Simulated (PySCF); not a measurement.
# BH2F (SMILES [H]B([H])F): SVWN5/STO-6G

Aim: the energy change on altering one bond length of BH2F at SVWN5/STO-6G, from 2 runs. The job is set up through a Python script.

The calculation is run with PySCF 2.14.0.

9 further runs of the same task are left out: 9 set aside as unsound or not needed.

### Step 1. The system as given

The species is BH2F (4 atoms), meant as a singlet with charge 0. As SMILES, `[H]B([H])F`. The coordinates come from a GFN2-xTB relaxation.

Bond lengths: B1–F4 1.306 Å, B1–H2 1.171 Å, B1–H3 1.171 Å. Angles: H2–B1–F4 117.3°, H3–B1–F4 117.3°, H2–B1–H3 125.4°.

### Step 2. A single-point energy at SVWN5/STO-6G

Input file run.py:

```python
# BH2F
from pyscf import gto, dft

system = gto.M(
    atom='''
B      0.056673     0.092975     0.001134
H      2.264686    -0.064194     0.029536
H     -1.092772     1.984553    -0.036755
F     -1.228587    -2.013314     0.006104
''',
    basis='sto-6g',
    verbose=4,
    max_memory=1860,
    unit='bohr',
)

myscf = dft.RKS(system, xc='svwn')
myscf.grids.level = 5
myscf.conv_tol = 1e-10
myscf.kernel()
if not myscf.converged:
    myscf = myscf.newton().run(myscf.mo_coeff, myscf.mo_occ)

e_tot = myscf.e_tot
print('E(%s) = %.9f' % ('SVWN5', e_tot))
```

Command:

```sh
$ OMP_NUM_THREADS=1 python run.py
```

Log:

```text
PySCF version 2.14.0

[INPUT] num. atoms = 4
[INPUT] num. electrons = 16
[INPUT] charge = 0
[INPUT] spin (= nelec alpha-beta = 2S) = 0
[INPUT] symmetry False subgroup None
[INPUT] Mole.unit = bohr
[INPUT] Symbol           X                Y                Z      unit          X                Y                Z       unit  Magmom
[INPUT]  1 B      0.029990060074   0.049200251185   0.000600086957 AA    0.056673000000   0.092975000000   0.001134000000 Bohr   0.0
[INPUT]  2 H      1.198420221090  -0.033970001878   0.015629778102 AA    2.264686000000  -0.064194000000   0.029536000000 Bohr   0.0
[INPUT]  3 H     -0.578270039131   1.050180221463  -0.019449908387 AA   -1.092772000000   1.984553000000  -0.036755000000 Bohr   0.0
[INPUT]  4 F     -0.650140242033  -1.065399887226   0.003230097695 AA   -1.228587000000  -2.013314000000   0.006104000000 Bohr   0.0

nuclear repulsion = 27.5083434166015
number of shells = 8
number of NR pGTOs = 72
number of NR cGTOs = 12
basis = sto-6g
ecp = {}

******** <class 'pyscf.dft.rks.RKS'> ********
method = RKS
initial guess = minao
damping factor = 0
level_shift factor = 0
DIIS = <class 'pyscf.scf.diis.CDIIS'>
diis_start_cycle = 1
diis_space = 8
diis_damp = 0
SCF conv_tol = 1e-10
SCF conv_tol_grad = None
SCF max_cycles = 50
direct_scf = True
direct_scf_tol = 1e-13
XC library pyscf.dft.libxc version 7.0.0
    S. Lehtola, C. Steigemann, M. J.T. Oliveira, and M. A.L. Marques.,  SoftwareX 7, 1–5 (2018)
XC functionals = svwn
    P. A. M. Dirac.,  Math. Proc. Cambridge Philos. Soc. 26, 376 (1930)
    F. Bloch.,  Z. Phys. 57, 545 (1929)
    S. H. Vosko, L. Wilk, and M. Nusair.,  Can. J. Phys. 58, 1200 (1980)
radial grids:
    Treutler-Ahlrichs [JCP 102, 346 (1995); DOI:10.1063/1.469408] (M4) radial grids

becke partition: Becke, JCP 88, 2547 (1988); DOI:10.1063/1.454033
pruning grids: <function nwchem_prune>
grids dens level: 5
symmetrized grids: False
atomic radii adjust function: <function treutler_atomic_radii_adjust>
small_rho_cutoff = 0
Set gradient conv threshold to 1e-05
Initial guess from minao.
tot grids = 134120
init E= -124.377347752644
  HOMO = -0.296009347527469  LUMO = -0.0295644472118298  gap/eV = 7.25034
cycle= 1 E= -124.339566480152  delta_E= 0.0378  |g|= 0.324  |ddm|=  2.2
  HOMO = -0.0772711632418458  LUMO = 0.0446858278723083  gap/eV = 3.31862
cycle= 2 E= -124.071479393889  delta_E= 0.268  |g|= 1.06  |ddm|= 1.44
  HOMO = -0.165570449892794  LUMO = 0.02990240382693  gap/eV = 5.31909
cycle= 3 E= -124.379398659624  delta_E= -0.308  |g|= 0.0533  |ddm|= 0.971
  HOMO = -0.166967811397387  LUMO = 0.0340258271761641  gap/eV = 5.46932
cycle= 4 E= -124.380241741332  delta_E= -0.000843  |g|= 0.0118  |ddm|= 0.0542
  HOMO = -0.168697800969293  LUMO = 0.0327382445098527  gap/eV = 5.48135
cycle= 5 E= -124.380289575694  delta_E= -4.78e-05  |g|= 0.00143  |ddm|= 0.0139
  HOMO = -0.168867737691773  LUMO = 0.0327492163550206  gap/eV = 5.48628
cycle= 6 E= -124.380290278182  delta_E= -7.02e-07  |g|= 0.000177  |ddm|= 0.00195
  HOMO = -0.168847686699624  LUMO = 0.0327566543591677  gap/eV = 5.48593
cycle= 7 E= -124.380290288593  delta_E= -1.04e-08  |g|= 1.13e-05  |ddm|= 0.000196
  HOMO = -0.168846344793687  LUMO = 0.0327572843260525  gap/eV = 5.48591
cycle= 8 E= -124.380290288637  delta_E= -4.32e-11  |g|= 1.89e-07  |ddm|= 1.39e-05
  HOMO = -0.168846403325602  LUMO = 0.0327572916827127  gap/eV = 5.48592
Extra cycle  E= -124.380290288637  delta_E= 8.53e-14  |g|= 3.96e-07  |ddm|= 6.9e-07
converged SCF energy = -124.380290288637
E(SVWN5) = -124.380290289
```

It took 1.4 s on 1 thread of Intel Xeon Platinum 8488C (Sapphire Rapids), shared host; peak memory 0.13 GiB.

### Step 3. The distorted shape at the same level

Input file run.py:

```python
from pyscf import gto, dft

mol = gto.M(
    atom='''
B      0.286596    -0.285398     0.008714
H      2.494609    -0.442566     0.037116
H     -1.092772     1.984553    -0.036755
F     -0.998664    -2.391687     0.013684
''',
    unit='bohr',
    max_memory=1860,
    verbose=3,
    basis='sto-6g',
)

mf = dft.RKS(mol, xc='svwn')
mf.conv_tol = 1e-10
mf.grids.level = 5
mf.kernel()
if not mf.converged:
    mf = mf.newton().run(mf.mo_coeff, mf.mo_occ)

etot = mf.e_tot
print('E = %.10f Eh' % etot)
```

Command:

```sh
$ OMP_NUM_THREADS=1 python run.py
```

Log:

```text
converged SCF energy = -124.360275196225
E = -124.3602751962 Eh
```

Wall time 1.6 s (1 thread of Intel Xeon Platinum 8488C (Sapphire Rapids), shared host); peak memory 0.13 GiB.

### Step 4. What came out

At SVWN5/STO-6G:

```
                                                         quantity          value
                                        first shape: total energy  -124.38029 Eh
                                       first shape: dipole moment         0.47 D
                                         first shape: HOMO energy       -4.59 eV
                                         first shape: LUMO energy        0.89 eV
                                       first shape: HOMO–LUMO gap        5.49 eV
                                    distorted shape: total energy  -124.36028 Eh
                                   distorted shape: dipole moment         0.55 D
                                     distorted shape: HOMO energy       -4.43 eV
                                     distorted shape: LUMO energy        0.94 eV
                                   distorted shape: HOMO–LUMO gap        5.37 eV
energy change with the B1–H3 bond stretched from 1.171 to 1.406 Å       0.545 eV
```

In words: With the B1–H3 bond stretched from 1.171 to 1.406 Å the energy rises by 0.54 eV (52.5 kJ/mol). The first shape isn't relaxed at this level, so the change isn't measured from a minimum. The minimal basis adds a large error of its own. Mulliken charges (first shape) run from -0.05 on F4 to +0.11 on B1. Mulliken charges (distorted shape) run from -0.05 on H3 to +0.13 on B1.
